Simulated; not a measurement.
Zinc-blende HgS (metastable phase)

Method: r²SCAN0 (PAW).

Settings: plane-wave cutoff 520 eV, 8×8×8 k mesh, Fermi–Dirac smearing 0.01 eV, scalar-relativistic PAW data made under PBE.

Cell: relaxed at this level.

| Item | Result |
|---|---|
| equilibrium volume per atom | 25.54 Å³/atom |
| bulk modulus | 64.6 GPa |
| lattice constant a | 5.890 Å |
| band gap | 1.12 eV (on the SCF k mesh) |
| pressure derivative B′ of the bulk modulus | 4.7 |

Measured, for comparison: equilibrium volume per atom 24.91 Å³/atom, lattice constant a 5.841 Å (295 K, not corrected to a static lattice; as tabulated in Cardona et al. (2009), arXiv:0908.2634). Computed (rounded) less measured: equilibrium volume per atom +2.5 %, lattice constant a +0.8 %.

Spin–orbit coupling is not included.

Cost on a shared machine: around 29 core-minutes (rough).
